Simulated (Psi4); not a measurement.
# MP2/6-311+G(d,p) run of C3H3N (acrylonitrile)

What is the energy change on altering one bond length of C3H3N (acrylonitrile) at MP2/6-311+G**? 

The results are computed with Psi4 1.11.

2 further runs of the same task are left out: 2 set aside as unsound or not needed. Runs told in other sessions of the task aren't counted.

**What is known from experiment.**

Vinyl cyanide (C₃H₃N), free molecule: rotational constants, level spacings and dipole moment

Q: What are the rotational constants of the ground vibrational state?
A: For the main isotopologue in the gas, rotational spectroscopy gives A = 49850.69655 ± 0.00043 MHz, B = 4971.212565 ± 0.000037 MHz and C = 4513.828516 ± 0.000039 MHz, quoted from earlier work [1]. These constants include zero-point motion, whose effect is far larger than the stated uncertainties. A calculated equilibrium geometry therefore needs a vibrational correction before the comparison means anything at this precision.

Q: How do the constants change when the molecule vibrates?
A: Coupled fits to laboratory spectra, largely broadband and taken at room temperature, show shifts in both directions [1]. In the ν₁₀ state all three constants fall, to A = 49550.03 ± 0.63, B = 4965.6692 ± 0.0098 and C = 4509.6228 ± 0.0013 MHz [1]. In the combination state ν₁₁ + ν₁₅ they rise, to 49890.72 ± 0.61, 4992.6723 ± 0.0070 and 4531.6029 ± 0.0013 MHz [1]. The largest changes are in A, which is 51864.336 ± 0.036 MHz in 2ν₁₅ but 47990.329 ± 0.047 MHz in 3ν₁₁ [1]. The ν₁₄ state lies between these two, at 50344.872 ± 0.021 MHz [1].

Q: Which vibrational energies are known from the same spectra?
A: Perturbations in the rotational spectrum fix the spacings between interacting levels very closely. The ν₁₁ + ν₁₅ level lies 2.391494 ± 0.000005 cm⁻¹ above ν₁₀, and 2ν₁₁ + ν₁₅ lies 6.44502 ± 0.00003 cm⁻¹ above ν₁₀ + ν₁₁ [1]. Above 2ν₁₅, ν₁₄ follows at 18.31812 ± 0.00002 cm⁻¹ and 3ν₁₁ at 23.16415 ± 0.00003 cm⁻¹ [1]. These are differences between anharmonic levels, not fundamental frequencies. Harmonic calculations can easily err by more than the smaller gaps, and may even reverse the order of the levels.

Q: What is the dipole moment?
A: The larger component, μₐ, is 3.815 ± 0.012 D from earlier laboratory work [2]. The smaller one, μ_b, is less settled: laboratory determinations quoted from 1985 and 2011 gave 0.894 ± 0.068 D and 0.687 ± 0.008 D [2]. Relative intensities of a-type and b-type lines from the cold interstellar cloud TMC-1 give 0.80 ± 0.03 D, with μₐ held at the laboratory value [2].

Q: Which value of μ_b suits a comparison best?
A: The astronomical study finds that the previously derived μ_b cannot reproduce its b-type intensities [2]. Its own result lies between the 1985 and 2011 values, and differs from the 2011 one by more than the combined uncertainties. Until the disagreement is resolved, a calculated μ_b is better set against the range of these three values than against the one with the smallest stated error.

Sources

[1] "Laboratory Characterization and Astrophysical Detection of Vibrationally Excited States of Vinyl Cyanide in Orion-KL" (2014, arXiv:1407.4363)
[2] "CN and CCH derivatives of ethylene and ethane: Confirmation of the detection of CH$_3$CH$_2$CCH in TMC-1" (2024, arXiv:2404.07585)

The runs below aren't set against these values.

**1. The molecule**

The species is C3H3N (7 atoms), meant as a singlet with charge 0. As SMILES, `C=CC#N`. The coordinates come from a PBE0-D4/def2-TZVP relaxation.

Bond lengths: C1–C2 1.329 Å, C2–C3 1.423 Å, C3–N4 1.152 Å, C1–H5 1.083 Å, C1–H6 1.083 Å, C2–H7 1.085 Å. Angles: C1–C2–C3 122.7°, C2–C3–N4 178.9°, C1–C2–H7 121.5°, C3–C2–H7 115.8°, C2–C1–H5 121.6°, C2–C1–H6 120.6°, H5–C1–H6 117.9°.

**2. The energy at MP2/6-311+G(d,p)**

Input file job.json:

```json
{
 "schema_name": "qcschema_input",
 "schema_version": 1,
 "molecule": {
  "schema_name": "qcschema_molecule",
  "schema_version": 2,
  "symbols": ["C", "C", "C", "N", "H", "H", "H"],
  "geometry": [-1.02203948, 1.56762231, -0.66246239, 0.70218443, 0.19883698, 0.54690564, 0.7810616, -2.48665281, 0.41352877, 0.87894942, -4.65959219, 0.33142017, -2.46539339, 0.69294367, -1.82037318, -1.02139697, 3.60826196, -0.51496927, 2.14663439, 1.07856119, 1.70595026],
  "molecular_charge": 0,
  "molecular_multiplicity": 1,
  "fix_symmetry": "c1"
 },
 "driver": "energy",
 "model": {
  "method": "mp2",
  "basis": "6-311+G**"
 },
 "keywords": {
  "puream": true,
  "e_convergence": 1e-09,
  "d_convergence": 1e-08,
  "scf_type": "pk",
  "num_frozen_docc": 4,
  "mp2_type": "conv"
 }
}
```

Launch:

```
psi4 --qcschema job.json -n 1 --memory 2200MB
```

stdout:

```text
[...]
  Running in c1 symmetry.
[...]
  Nuclear repulsion =   90.529370688285738
[...]
  Multiplicity = 1
[...]
  Nalpha       = 14
  Nbeta        = 14
[...]
    Number of basis functions: 106
[...]
   @RHF iter   1:  -169.71325211366144   -1.09609e+00   3.96518e-03 ADIIS/DIIS
[...]
   @RHF iter  12:  -169.80973089217252   -5.65308e-11   9.41381e-09 DIIS
[...]
    Orbital Energies [Eh]
    ---------------------
    Doubly Occupied:
       1A    -15.579378     2A    -11.294267     3A    -11.284863
       4A    -11.282329     5A     -1.232410     6A     -1.105615
       7A     -0.889803     8A     -0.731477     9A     -0.664927
      10A     -0.587935    11A     -0.556864    12A     -0.523816
      13A     -0.474566    14A     -0.400189
[...]
  @RHF Final Energy:  -169.80973089217252
   => Energetics <=
    Nuclear Repulsion Energy =             90.5293706882857379
    One-Electron Energy =                -407.4613274331401271
    Two-Electron Energy =                 147.1222258526818791
    Total Energy =                       -169.8097308921725244
[...]
 Multipole Moments:
 ------------------------------------------------------------------------------------
     Multipole            Electronic (a.u.)      Nuclear  (a.u.)        Total (a.u.)
 ------------------------------------------------------------------------------------
 L = 1.  Multiply by 2.5417464519 to convert [e a0] to [Debye]
 Dipole X            :          0.8957549           -1.1285732           -0.2328183
 Dipole Y            :         -2.8874392            4.5956901            1.7082510
 Dipole Z            :          0.4716624           -0.5253293           -0.0536669
 Magnitude           :                                                    1.7248785
[...]
	SCS-MP2 Total Energy (a.u.)        :  -170.37093694997790
	SOS-MP2 Total Energy (a.u.)        :  -170.32269083704458
	SCSN-MP2 Total Energy (a.u.)       :  -170.06447036846043
[...]
	SOS-PI-MP2 Total Energy (a.u.)     :  -170.40818416118989
[...]
	MP2 Total Energy (a.u.)            :  -170.38193585169918
[...]
```

The result, in JSON:

```text
{
 "driver": "energy",
 "model": {
  "method": "mp2",
  "basis": "6-311+G**"
 },
 "success": true,
 "return_result": -170.38193585169918,
 "properties": {
  "calcinfo_nbasis": 106,
  "calcinfo_nmo": 106,
  "calcinfo_nalpha": 14,
  "calcinfo_nbeta": 14,
  "calcinfo_natom": 7,
  "nuclear_repulsion_energy": 90.52937068828574,
  "return_energy": -170.38193585169918,
  "scf_one_electron_energy": -407.4613274331401,
  "scf_two_electron_energy": 147.12222585268188,
  "scf_dipole_moment": [-0.23281832921689294, 1.7082509761601479, -0.05366692206296236],
  "scf_total_energy": -169.80973089217252,
  "scf_iterations": 12,
  "mp2_same_spin_correlation_energy": -0.14473833879996423,
  "mp2_opposite_spin_correlation_energy": -0.4274666207267005,
  "mp2_singles_energy": 0.0,
  "mp2_doubles_energy": -0.5722049595266647,
  "mp2_correlation_energy": -0.5722049595266583,
  "mp2_total_energy": -170.38193585169918
 }
}
```

It took 6 s on 1 thread of AMD EPYC 9R45 (Zen 5), shared host; peak memory 0.71 GiB.

**3. The distorted shape**

Input file run.py:

```python
import psi4

psi4.set_memory(2200000000)
psi4.set_num_threads(1)
psi4.set_output_file('run.log', False)

mol = psi4.geometry("""
0 1
C     -0.814541     1.046829    -0.542533
C      0.371580     0.105220     0.289410
C      0.413320    -1.315880     0.218830
N      0.465120    -2.465750     0.175380
H     -1.578331     0.583969    -1.155273
H     -0.814201     2.126689    -0.464483
H      1.135950     0.570750     0.902750
symmetry c1
no_reorient
no_com
""")

psi4.set_options({
    'basis': '6-311+G**',
    'puream': True,
    'e_convergence': 1e-09,
    'd_convergence': 1e-08,
    'scf_type': 'pk',
    'num_frozen_docc': 4,
    'mp2_type': 'conv',
})

e, wfn = psi4.energy('mp2', return_wfn=True)
print(f'mp2 energy: {e:.10f} Eh')
```

Launch:

```
python run.py
```

run.log:

```text
[...]
  Running in c1 symmetry.
[...]
  Nuclear repulsion =   84.578612244909692
[...]
  Multiplicity = 1
[...]
  Nalpha       = 14
  Nbeta        = 14
[...]
    Number of basis functions: 106
[...]
   @RHF iter   1:  -169.59694638395888   -1.49490e+00   3.89341e-03 ADIIS/DIIS
[...]
   @RHF iter  14:  -169.69979070954506   -3.66924e-11   8.24089e-09 DIIS
[...]
    Orbital Energies [Eh]
    ---------------------
    Doubly Occupied:
       1A    -15.579497     2A    -11.353846     3A    -11.342673
       4A    -11.285634     5A     -1.231058     6A     -1.029565
       7A     -0.917743     8A     -0.705364     9A     -0.632341
      10A     -0.595919    11A     -0.562357    12A     -0.511678
      13A     -0.467802    14A     -0.340479
[...]
  @RHF Final Energy:  -169.69979070954506
   => Energetics <=
    Nuclear Repulsion Energy =             84.5786122449096922
    One-Electron Energy =                -395.4448982333380513
    Two-Electron Energy =                 141.1664952788832750
    Total Energy =                       -169.6997907095450557
[...]
 Multipole Moments:
 ------------------------------------------------------------------------------------
     Multipole            Electronic (a.u.)      Nuclear  (a.u.)        Total (a.u.)
 ------------------------------------------------------------------------------------
 L = 1.  Multiply by 2.5417464519 to convert [e a0] to [Debye]
 Dipole X            :         -3.8404747            3.4419698           -0.3985048
 Dipole Y            :         30.1000736          -28.2737573            1.8263163
 Dipole Z            :         -0.7470130            0.5761699           -0.1708431
 Magnitude           :                                                    1.8770788
[...]
	SCS-MP2 Total Energy (a.u.)        :  -170.28960524625222
	SOS-MP2 Total Energy (a.u.)        :  -170.23917163570786
	SCSN-MP2 Total Energy (a.u.)       :  -169.96608017321913
[...]
	SOS-PI-MP2 Total Energy (a.u.)     :  -170.32906845673500
[...]
	MP2 Total Energy (a.u.)            :  -170.30057564631372
[...]
```

Standard output:

```text
mp2 energy: -170.3005756463 Eh
```

Wall time 6 s (1 thread of AMD EPYC 9R45 (Zen 5), shared host); peak memory 0.7 GiB.

**4. Results**

Level: MP2/6-311+G**, 4 core orbitals frozen.

```
                                                         quantity          value
                                        first shape: total energy  -170.38194 Eh
                 first shape: HOMO energy (Hartree–Fock orbitals)      -10.89 eV
                 first shape: LUMO energy (Hartree–Fock orbitals)        1.52 eV
               first shape: HOMO–LUMO gap (Hartree–Fock orbitals)       12.41 eV
         first shape: correlation energy (4 core orbitals frozen)     -572.2 mEh
                                    distorted shape: total energy  -170.30058 Eh
             distorted shape: HOMO energy (Hartree–Fock orbitals)       -9.26 eV
             distorted shape: LUMO energy (Hartree–Fock orbitals)        0.18 eV
           distorted shape: HOMO–LUMO gap (Hartree–Fock orbitals)        9.45 eV
     distorted shape: correlation energy (4 core orbitals frozen)     -600.8 mEh
energy change with the C1–C2 bond stretched from 1.329 to 1.728 Å       2.214 eV
```

In words: With the C1–C2 bond stretched from 1.329 to 1.728 Å the energy rises by 2.21 eV (51 kcal/mol). The first shape isn't relaxed at this level, so the change isn't measured from a minimum.
